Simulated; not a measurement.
### Question
YN (rock salt, Fm-3m) is relaxed with PBE (plane waves, PAW). What lattice parameters of the conventional cell result?

### Answer
a = 4.906 Å.

### Question
Is it a metal or does it have a gap at this level?

### Answer
A gap of 0.21 eV, indirect.

Measured, for comparison: a (Å) 4.877 [temperature not stated; as given in G. Soto, M.G. Moreno-Armenta, A. Reyes-Serrato, Computational Materials Science (2007), arXiv:cond-mat/0703568] against 4.906. The calculation is for a static lattice.

The cell was relaxed with PBE under the symmetry of its start. The run is not spin-polarised. Spin–orbit coupling is left out wherever it is not named.

Potentials: the earlier of the program's two PAW sets.
